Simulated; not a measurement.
# CH4 (singlet): correlated methods under varied settings at a displaced geometry (v1)

Aim: run CH4 (singlet) at one geometry under a spread of methods and options, and see what each costs and gives.

Method: the settings change from run to run; program: unnamed code, Gaussian basis.

10 further runs of the same task are left out: 3 that didn't finish, 7 set aside as unsound or not needed.

## 1. What is computed

The geometry is a PBE0/def2-TZVP stationary point (not a proven minimum) with its atoms shifted at random (size 0.040 Å).

5 atoms, charge 0, spin multiplicity 1.

Atoms are counted from 1 here; the program's logs count them from 0.

Bond lengths: C1–H2 1.073 Å, C1–H3 1.006 Å, C1–H4 1.125 Å, C1–H5 1.085 Å. Angles: H2–C1–H3 110.0°, H2–C1–H4 112.4°, H2–C1–H5 114.8°, H3–C1–H4 107.1°, H3–C1–H5 108.3°, H4–C1–H5 103.7°.

## 2. BCCD(T) on UHF/cc-pVDZ

Contents of in.yaml:

```yaml
crystal:
  periodic: [false, false, false]
  atoms:
    - {symbol: C, position_ang: [0.006747, -0.000246, 0.010325]}
    - {symbol: H, position_ang: [0.633950, 0.613623, 0.628394]}
    - {symbol: H, position_ang: [-0.577704, -0.583810, 0.585509]}
    - {symbol: H, position_ang: [-0.675494, 0.608273, -0.646136]}
    - {symbol: H, position_ang: [0.538854, -0.635157, -0.690803]}
basis:
  gaussian: {orbitals: cc-pVDZ}
magnetization: {spin_polarized: true, initial_magnetization: 0}
correlation: {method: bccd_t, electrons: all}
```

Started as:

```
$ dft run in.yaml --threads 1 --pin off --events-out ev --progress --plain --max-ram 2393MiB
```

The log of the run:

```text
Functional definition: HF
  name "HF"
  cite "Fock, Z. Phys. 61, 126 (1930) doi:10.1007/BF01340294"
  parent pbe
  exchange = exact_x
  correlation = 0
301 factors; integrals over basis functions are off by at most 6.3e-4 eV
mean field evaluation 1: about -1092.6593 eV, gradient 1.4e1 eV
mean field evaluation 2: about -1092.6593 eV, gradient 1.4e1 eV
mean field evaluation 4: about -1093.6322 eV, gradient 9.9e-1 eV
mean field evaluation 8: about -1093.6407 eV, gradient 1.1e-6 eV
mean field evaluation 16: about -1093.6407 eV, gradient 2.2e-3 eV
mean field -1093.64074291 eV, -40.1905560054 hartree, gradient 1.2e-6 eV, S^2 0.000000; 1 other end points of the search recorded, 0 dependent functions left out
reference -1093.64074291 eV, -40.1905560054 hartree; 5, 5 occupied and 29, 29 virtual orbitals, 301 factors
second order -4.44909549 eV of doubles, -0.00000000 eV of singles
cycle   1  -4.92469562 eV  change   -4.8e-1 eV  update   4.0e-2
cycle   2  -5.06175444 eV  change   -1.4e-1 eV  update   1.2e-2
cycle   3  -5.07358946 eV  change   -1.2e-2 eV  update   3.2e-3
cycle   4  -5.07419843 eV  change   -6.1e-4 eV  update   9.1e-4
cycle   5  -5.07419901 eV  change   -5.8e-7 eV  update   1.9e-4
cycle   6  -5.07419592 eV  change    3.1e-6 eV  update   3.8e-5
cycle   7  -5.07420406 eV  change   -8.1e-6 eV  update   7.6e-6
perturbative correction -0.10290596 eV, -0.0037817243 hartree
Total energy: -1098.81785293 eV, -40.3808112896 hartree
```

Wall time 0.42 s (1 thread of Arm Neoverse V2, shared host).

From the report: ⟨S²⟩ of the determinant 0.000 (pure singlet: 0.00); correlation -5.1771 eV; largest double amplitude 0.03.

## 3. CCSDT on UHF/def2-mTZVP

in.yaml, as its differences from that of step 2:

```diff
@@ -9,4 +9,5 @@
 basis:
-  gaussian: {orbitals: cc-pVDZ}
+  gaussian: {orbitals: def2-mTZVP, point_charges: [{charge: -1.00, position_ang: [4.072, 0.681, 0.732]}]}
 magnetization: {spin_polarized: true, initial_magnetization: 0}
-correlation: {method: bccd_t, electrons: all}
+correlation: {method: ccsdt, electrons: valence, diis_vectors: 12}
+scf: {lower_state_search: off}
```

Launched as before.

The log of the run, shortened:

```text
Functional definition: HF
  name "HF"
  cite "Fock, Z. Phys. 61, 126 (1930) doi:10.1007/BF01340294"
  parent pbe
[...]
556 factors; integrals over basis functions are off by at most 2.5e-7 eV
[...]
mean field -1093.89316431 eV, -40.1998323211 hartree, gradient 1.5e-6 eV, S^2 0.000000; 0 other end points of the search recorded, 0 dependent functions left out
1 core orbitals not correlated: weight in the atoms' cores, before any rotation towards them, 1.000 or more for the frozen orbitals, at most 0.000 for the correlated occupied ones
reference -1093.89316431 eV, -40.1998323211 hartree; 4, 4 occupied and 26, 26 virtual orbitals, 556 factors
second order -3.88387282 eV of doubles, -0.00000000 eV of singles
cycle   1  -4.25824025 eV  change   -3.7e-1 eV  update   5.1e-2
[...]
cycle  10  -4.54073857 eV  change    5.4e-7 eV  update   4.0e-7
Total energy: -1098.43390289 eV, -40.3667013858 hartree
Checks for a lower state left out: stability, starts, cluster_reference, orbital_swaps, neighbouring_geometries, increment
```

Wall time 2.1 s (1 thread of Arm Neoverse V2, shared host).

From the report: ⟨S²⟩ of the determinant 0.000 (pure singlet: 0.00); correlation -4.5407 eV; T1 0.008; largest double amplitude 0.05.

## 4. CCSD on RHF/cc-pVDZ

Contents of in.yaml:

```yaml
crystal:
  periodic: [false, false, false]
  atoms:
    - {symbol: C, position_ang: [0.006747, -0.000246, 0.010325]}
    - {symbol: H, position_ang: [0.633950, 0.613623, 0.628394]}
    - {symbol: H, position_ang: [-0.577704, -0.583810, 0.585509]}
    - {symbol: H, position_ang: [-0.675494, 0.608273, -0.646136]}
    - {symbol: H, position_ang: [0.538854, -0.635157, -0.690803]}
basis:
  gaussian: {orbitals: cc-pVDZ}
magnetization: {spin_polarized: false}
correlation: {method: ccsd, electrons: outside_noble_gas, diis_vectors: 4}
```

The command is unchanged.

The log of the run, shortened:

```text
Functional definition: HF
  name "HF"
  cite "Fock, Z. Phys. 61, 126 (1930) doi:10.1007/BF01340294"
  parent pbe
[...]
301 factors; integrals over basis functions are off by at most 6.3e-4 eV
[...]
mean field -1093.64074291 eV, -40.1905560054 hartree, gradient 1.7e-6 eV, S^2 0.000000; 0 other end points of the search recorded, 0 dependent functions left out
1 core orbitals not correlated: weight in the atoms' cores, before any rotation towards them, 1.000 or more for the frozen orbitals, at most 0.000 for the correlated occupied ones
reference -1093.64074291 eV, -40.1905560054 hartree; 4, 4 occupied and 29, 29 virtual orbitals, 301 factors
second order -4.36732433 eV of doubles, -0.00000000 eV of singles
cycle   1  -4.84504538 eV  change   -4.8e-1 eV  update   4.0e-2
[...]
cycle   7  -5.00031214 eV  change   -3.5e-6 eV  update   5.0e-6
Total energy: -1098.64105504 eV, -40.3743140871 hartree
```

It took 0.12 s on 1 thread of Arm Neoverse V2, shared host.

From the report: correlation -5.0003 eV; T1 0.005; largest double amplitude 0.03.

## 5. HF/6-31++G**

in.yaml, as its differences from that of step 4:

```diff
@@ -9,4 +9,5 @@
 basis:
-  gaussian: {orbitals: cc-pVDZ}
-magnetization: {spin_polarized: false}
-correlation: {method: ccsd, electrons: outside_noble_gas, diis_vectors: 4}
+  gaussian: {orbitals: "6-31++G**"}
+magnetization: {spin_polarized: true, initial_magnetization: 0}
+hamiltonian: {xc: hf}
+output: {forces: true, orbitals: {seedname: orbitals}}
```

Launched as before.

The log of the run, shortened:

```text
Functional definition: HF
  name "HF"
  cite "Fock, Z. Phys. 61, 126 (1930) doi:10.1007/BF01340294"
  parent pbe
[...]
396 factors; integrals over basis functions are off by at most 8.9e-4 eV
[...]
mean field -1093.75601337 eV, -40.1947921170 hartree, gradient 2.0e-5 eV, S^2 0.000000; 0 other end points of the search recorded, 0 dependent functions left out
[...]
reference -1093.75601337 eV, -40.1947921170 hartree; 5, 5 occupied and 38, 38 virtual orbitals, 396 factors
Total energy: -1093.75601337 eV, -40.1947921170 hartree
Atom 0 at     0.006747    -0.000246     0.010325 Å, force     0.341909     2.032840    -3.309478 eV/Å
Atom 1 at     0.633950     0.613623     0.628394 Å, force     0.349609     0.218343    -0.113467 eV/Å
Atom 2 at    -0.577704    -0.583810     0.585509 Å, force    -1.999451    -2.050329     2.127525 eV/Å
Atom 3 at    -0.675494     0.608273    -0.646136 Å, force     0.823398    -0.285299     0.979061 eV/Å
Atom 4 at     0.538854    -0.635157    -0.690803 Å, force     0.484535     0.084445     0.316360 eV/Å
Dipole moment:    -0.008567    -0.015023     0.007599 e Å
```

Run time: 0.18 s. Hardware: 1 thread of Arm Neoverse V2, shared host.

From the report: ⟨S²⟩ of the determinant 0.000 (pure singlet: 0.00).

## 6. CCSDT on UHF/6-31G*

in.yaml, as its differences from that of step 5:

```diff
@@ -9,5 +9,6 @@
 basis:
-  gaussian: {orbitals: "6-31++G**"}
+  gaussian: {orbitals: "6-31G*"}
 magnetization: {spin_polarized: true, initial_magnetization: 0}
-hamiltonian: {xc: hf}
-output: {forces: true, orbitals: {seedname: orbitals}}
+correlation: {method: ccsdt, electrons: valence}
+accuracy: high
+output: {forces: true}
```

Same command.

The log of the run, shortened:

```text
Functional definition: HF
  name "HF"
  cite "Fock, Z. Phys. 61, 126 (1930) doi:10.1007/BF01340294"
  parent pbe
[...]
493 factors; integrals over basis functions are off by at most 2.0e-9 eV
[...]
mean field -1093.56227063 eV, -40.1876722027 hartree, gradient 7.8e-9 eV, S^2 0.000000; 1 other end points of the search recorded, 0 dependent functions left out
1 core orbitals not correlated: weight in the atoms' cores, before any rotation towards them, 1.000 or more for the frozen orbitals, at most 0.000 for the correlated occupied ones
reference -1093.56227063 eV, -40.1876722027 hartree; 4, 4 occupied and 18, 18 virtual orbitals, 493 factors
second order -3.72836772 eV of doubles, -0.00000000 eV of singles
cycle   1  -4.11902819 eV  change   -3.9e-1 eV  update   4.7e-2
[...]
cycle  16  -4.36355436 eV  change  -1.0e-10 eV  update  2.6e-10
[...]
Total energy: -1097.92582500 eV, -40.3480298678 hartree
Atom 0 at     0.006747    -0.000246     0.010325 Å, force     0.439275     2.089707    -3.265722 eV/Å
Atom 1 at     0.633950     0.613623     0.628394 Å, force     0.570053     0.442942     0.132735 eV/Å
Atom 2 at    -0.577704    -0.583810     0.585509 Å, force    -2.238573    -2.285197     2.353202 eV/Å
Atom 3 at    -0.675494     0.608273    -0.646136 Å, force     0.582981    -0.097990     0.736137 eV/Å
Atom 4 at     0.538854    -0.635157    -0.690803 Å, force     0.646264    -0.149462     0.043648 eV/Å
Dipole moment:    -0.009346    -0.012816     0.004201 e Å
```

Run time: 4.8 s. Hardware: 1 thread of Arm Neoverse V2, shared host.

From the report: ⟨S²⟩ of the determinant 0.000 (pure singlet: 0.00); correlation -4.3636 eV; T1 0.006; largest double amplitude 0.05.

## 7. The runs in one table

```
                                          level         correlated  functions  energy (eV)    time
                         BCCD(T) on UHF/cc-pVDZ                all         34   -1098.8179  0.42 s
CCSDT on UHF/def2-mTZVP (beside a point charge)            valence         31   -1098.4339   2.1 s
                            CCSD on RHF/cc-pVDZ  outside noble gas         34   -1098.6411  0.12 s
                                   HF/6-31++G**                            43   -1093.7560  0.18 s
                            CCSDT on UHF/6-31G*            valence         23   -1097.9258   4.8 s
```

## 8. Outcome

| quantity | value |
| --- | --- |
| runs | 5 |
| quickest | CCSD on RHF/cc-pVDZ, 0.12 s |
| slowest | CCSDT on UHF/6-31G*, 4.8 s |

What this shows: Total energies in different bases, with other cores or another treatment of relativity can't be set against each other. CCSDT on UHF/6-31G* took 40 times as long as CCSD on RHF/cc-pVDZ; the jobs differ in more than the method.
